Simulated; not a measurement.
SnPd3 (Cu3Au type, Pm-3m), DFT-r²SCAN with PAW potentials, all energies at zero smearing, with the estimated change up to a 700 eV cutoff added, with one set of potentials and settings (totals compare only within such a set). Cell of 4 atoms (3 Pd, 1 Sn): -26997.910 eV.

| element | reference phase | E (eV/atom) |
|---|---|---|
| Pd | Fm-3m, 1 atoms in the cell | -6985.7456 |
| Sn | Fd-3m, 2 atoms in the cell | -6038.6401 |

Formation energy per atom, worked out: (-26997.910 − 3×(-6985.7456) − 1×(-6038.6401))/4 = -0.508 eV/atom (-49 kJ per mol of atoms), at 0 K, without zero-point energy or fitted corrections.

Measured, for comparison: ΔH_f (eV/atom) -0.60 [room temperature; 298 K; as given in Amanda Wang, Ryan Kingsbury, Matthew McDermott et al., Scientific Reports (2021), doi:10.1038/s41598-021-94550-5] against -0.51. The calculation is for a static lattice.

The workflow started from an entry of the Crystallography Open Database (COD), which files this formula under 2 space groups. Its standing as an ambient phase is unchecked. Symmetry was held in the r²SCAN relaxation; of distortions, only those at the zone centre were tested. The run is not spin-polarised. The references are the lowest solids computed at this level, not always the standard phases. Spin–orbit coupling is left out wherever it is not named.

Potentials: the later of the program's two PAW sets.
